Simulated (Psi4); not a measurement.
# B3LYP/6-31G(d) (Cartesian functions) run of CH3N (methanimine)

What is the vertical ionisation energy of CH3N (methanimine) at B3LYP/6-31G* (Cartesian functions)? 

The results are computed with Psi4 1.11.

2 further runs of the same task are left out: 2 set aside as unsound or not needed.

**The experiment to reproduce.**

From NIST CCCBDB, for the gas: dipole moment 2 D.

The runs below are set against these values where they give the same quantity.

### Step 1. The molecule

The species is CH3N (5 atoms), meant as a singlet with charge 0. As SMILES, `C=N`. Geometry: relaxed at PBE0-D4/def2-TZVP.

Bond lengths: C1–N2 1.261 Å, C1–H3 1.096 Å, C1–H4 1.092 Å, N2–H5 1.021 Å. Angles: C1–N2–H5 111.0°, N2–C1–H3 124.9°, N2–C1–H4 118.8°, H3–C1–H4 116.3°.

### Step 2. A single-point energy at B3LYP/6-31G(d) (Cartesian functions)

run_ase.py

```python
import numpy as np
from ase.calculators.psi4 import Psi4
from ase import Atoms

atoms = Atoms(['C', 'N', 'H', 'H', 'H'], positions=[
    [-0.037200, -0.386500, 0.038000],
    [0.623200, 0.654300, -0.225900],
    [-1.090200, -0.400600, 0.342700],
    [0.457500, -1.356900, -0.036200],
    [0.046700, 1.489800, -0.118600],
])
calc = Psi4(atoms=atoms, method='b3lyp', basis='6-31G*', memory='1600MB', num_threads=1, charge=0, multiplicity=1, label='calc')
calc.psi4.set_options({'puream': False, 'e_convergence': 1e-09, 'd_convergence': 1e-08, 'scf_type': 'pk', 'dft_radial_points': 99, 'dft_spherical_points': 590})
atoms.calc = calc

print(f'energy: {atoms.get_potential_energy():.6f} eV')
```

Run with:

```sh
python run_ase.py
```

calc.dat:

```text
[...]
  Running in c1 symmetry.
[...]
  Nuclear repulsion =   33.051917185351492
[...]
  Multiplicity = 1
[...]
  Nalpha       = 8
  Nbeta        = 8
[...]
    Number of basis functions: 36
[...]
   @RKS iter   1:   -94.45602678021811   -2.70711e-01   1.65180e-02 DIIS/ADIIS
[...]
   @RKS iter  10:   -94.62702538476786   -1.20792e-12   4.06578e-09 DIIS
[...]
    Orbital Energies [Eh]
    ---------------------
    Doubly Occupied:
       1A    -14.330171     2A    -10.233201     3A     -0.906499
       4A     -0.621491     5A     -0.503203     6A     -0.428964
       7A     -0.331484     8A     -0.265904
[...]
  @RKS Final Energy:   -94.62702538476786
   => Energetics <=
    Nuclear Repulsion Energy =             33.0519171853514919
    One-Electron Energy =                -192.3137405616611204
    Two-Electron Energy =                  75.4828636476553214
    DFT Exchange-Correlation Energy =     -10.8480656561135618
    Empirical Dispersion Energy =           0.0000000000000000
    VV10 Nonlocal Energy =                  0.0000000000000000
    Total Energy =                        -94.6270253847678617
[...]
 Multipole Moments:
 ------------------------------------------------------------------------------------
     Multipole            Electronic (a.u.)      Nuclear  (a.u.)        Total (a.u.)
 ------------------------------------------------------------------------------------
 L = 1.  Multiply by 2.5417464519 to convert [e a0] to [Debye]
 Dipole X            :          0.5692904           -1.2954626           -0.7261722
 Dipole Y            :          0.5435440           -0.6646495           -0.1211056
 Dipole Z            :         -0.2025439            0.4205186            0.2179748
 Magnitude           :                                                    0.7677927
[...]
```

The script printed:

```text
energy: -2574.932516 eV
```

It took 13 s on 1 thread of Intel Xeon Platinum 8259CL at 2.50GHz (Skylake/Cascade Lake), shared host; peak memory 0.52 GiB.

### Step 3. The doublet cation: energy and gradient at UB3LYP/6-31G(d) (Cartesian functions)

job.json

```json
{
 "schema_name": "qcschema_input",
 "schema_version": 1,
 "molecule": {
  "schema_name": "qcschema_molecule",
  "schema_version": 2,
  "symbols": ["C", "N", "H", "H", "H"],
  "geometry": [-0.07029781, -0.73037915, 0.07180959, 1.17767732, 1.2364478, -0.42688913, -2.06017942, -0.75702429, 0.64760914, 0.8645497, -2.56416938, -0.06840809, 0.08825021, 2.81531398, -0.22412152],
  "molecular_charge": 1,
  "molecular_multiplicity": 2,
  "fix_symmetry": "c1"
 },
 "driver": "gradient",
 "model": {
  "method": "b3lyp",
  "basis": "6-31G*"
 },
 "keywords": {
  "reference": "uks",
  "puream": false,
  "e_convergence": 1e-09,
  "d_convergence": 1e-08,
  "scf_type": "pk",
  "dft_radial_points": 99,
  "dft_spherical_points": 590,
  "maxiter": 100
 }
}
```

Run with:

```sh
psi4 --qcschema job.json -n 1 --memory 1600MB
```

stdout:

```text
[...]
  Running in c1 symmetry.
[...]
  Nuclear repulsion =   33.051917221447297
[...]
  Multiplicity = 2
[...]
  Nalpha       = 8
  Nbeta        = 7
[...]
    Number of basis functions: 36
[...]
   @UKS iter   1:   -94.19817869678262   -1.28632e-02   7.96208e-03 ADIIS/DIIS
[...]
   @UKS iter  13:   -94.24201467784796   -4.68958e-13   3.04924e-09 DIIS
[...]
   @S^2 Observed:                7.604551032E-01
[...]
    Orbital Energies [Eh]
    ---------------------
    Alpha Occupied:
       1A    -14.750218     2A    -10.573731     3A     -1.279869
       4A     -0.960242     5A     -0.856699     6A     -0.783094
       7A     -0.685687     8A     -0.669395
    Alpha Virtual:
       9A     -0.337562    10A     -0.181195    11A     -0.123085
      12A     -0.077289    13A      0.014695    14A      0.254613
      15A      0.269379    16A      0.311953    17A      0.365381
      18A      0.394122    19A      0.430904    20A      0.528014
      21A      0.592959    22A      0.633061    23A      0.678222
      24A      0.932612    25A      1.127330    26A      1.156365
[...]
  @UKS Final Energy:   -94.24201467784796
   => Energetics <=
    Nuclear Repulsion Energy =             33.0519172214472974
    One-Electron Energy =                -186.7051675195638722
    Two-Electron Energy =                  69.9647382055061229
    DFT Exchange-Correlation Energy =     -10.5535025852375046
    Empirical Dispersion Energy =           0.0000000000000000
    VV10 Nonlocal Energy =                  0.0000000000000000
    Total Energy =                        -94.2420146778479619
[...]
 Multipole Moments:
 ------------------------------------------------------------------------------------
     Multipole            Electronic (a.u.)      Nuclear  (a.u.)        Total (a.u.)
 ------------------------------------------------------------------------------------
 L = 1.  Multiply by 2.5417464519 to convert [e a0] to [Debye]
 Dipole X            :          0.6321247           -1.2954626           -0.6633380
 Dipole Y            :          0.5710464           -0.6646495           -0.0936031
 Dipole Z            :         -0.2226115            0.4205186            0.1979071
 Magnitude           :                                                    0.6985313
[...]
  -Total Gradient:
     Atom            X                  Y                   Z
    ------   -----------------  -----------------  -----------------
       1       -0.055777743835     0.010436115784     0.015348982773
       2        0.074386394995     0.027801524900    -0.023415051613
       3        0.007508343866    -0.008540756672    -0.001562889741
       4       -0.000125276653     0.009267727063    -0.000617079030
       5       -0.025991944984    -0.038963435008     0.010246020143
[...]
```

The result, in JSON:

```text
{
 "driver": "gradient",
 "model": {
  "method": "b3lyp",
  "basis": "6-31G*"
 },
 "success": true,
 "return_result": [-0.05577774383520637, 0.010436115783691802, 0.0153489827731427, 0.0743863949945126, 0.027801524899955576, -0.02341505161343424, 0.007508343865896161, -0.008540756672278632, -0.001562889740833913, -0.00012527665258597886, 0.009267727062800185, -0.0006170790298806739, -0.025991944983864645, -0.038963435007723674, 0.010246020142697255],
 "properties": {
  "calcinfo_nbasis": 36,
  "calcinfo_nmo": 36,
  "calcinfo_nalpha": 8,
  "calcinfo_nbeta": 7,
  "calcinfo_natom": 5,
  "nuclear_repulsion_energy": 33.0519172214473,
  "return_energy": -94.24201467784796,
  "return_gradient": [-0.05577774383520637, 0.010436115783691802, 0.0153489827731427, 0.0743863949945126, 0.027801524899955576, -0.02341505161343424, 0.007508343865896161, -0.008540756672278632, -0.001562889740833913, -0.00012527665258597886, 0.009267727062800185, -0.0006170790298806739, -0.025991944983864645, -0.038963435007723674, 0.010246020142697255],
  "scf_one_electron_energy": -186.70516751956387,
  "scf_two_electron_energy": 69.96473820550612,
  "scf_xc_energy": -10.553502585237505,
  "scf_dipole_moment": [-0.6633379635375858, -0.09360314949655801, 0.19790714221009328],
  "scf_total_energy": -94.24201467784796,
  "scf_total_gradient": [-0.05577774383520637, 0.010436115783691802, 0.0153489827731427, 0.0743863949945126, 0.027801524899955576, -0.02341505161343424, 0.007508343865896161, -0.008540756672278632, -0.001562889740833913, -0.00012527665258597886, 0.009267727062800185, -0.0006170790298806739, -0.025991944983864645, -0.038963435007723674, 0.010246020142697255],
  "scf_iterations": 13
 }
}
```

Wall time 27 s (1 thread of Intel Xeon Platinum 8259CL at 2.50GHz (Skylake/Cascade Lake), shared host); peak memory 0.51 GiB.

### Step 4. What came out

At B3LYP/6-31G* (Cartesian functions):

| quantity | value |
| --- | --- |
| singlet CH3N: total energy | -94.62703 Eh |
| singlet CH3N: dipole moment | 1.95 D |
| singlet CH3N: HOMO energy | -7.24 eV |
| singlet CH3N: LUMO energy | -0.18 eV |
| singlet CH3N: HOMO–LUMO gap | 7.05 eV |
| doublet cation: total energy | -94.24201 Eh |
| doublet cation: HOMO energy (highest over α and β) | -18.16 eV |
| doublet cation: LUMO energy (lowest over α and β) | -13.66 eV |
| doublet cation: ⟨S²⟩ | 0.760 |
| doublet cation: largest force on an atom | 4.257 eV/Å |
| vertical ionisation energy (to the doublet cation) | 10.477 eV |

Removing an electron at fixed nuclei costs 10.48 eV (242 kcal/mol). −ε(HOMO) before ionisation, 7.24 eV, is 3.24 eV below this ionisation energy. At B3LYP/6-31G*: Experiment gives 2.00 D for the dipole moment (NIST CCCBDB), so the computed value is 0.05 D (2.4 %) too low.
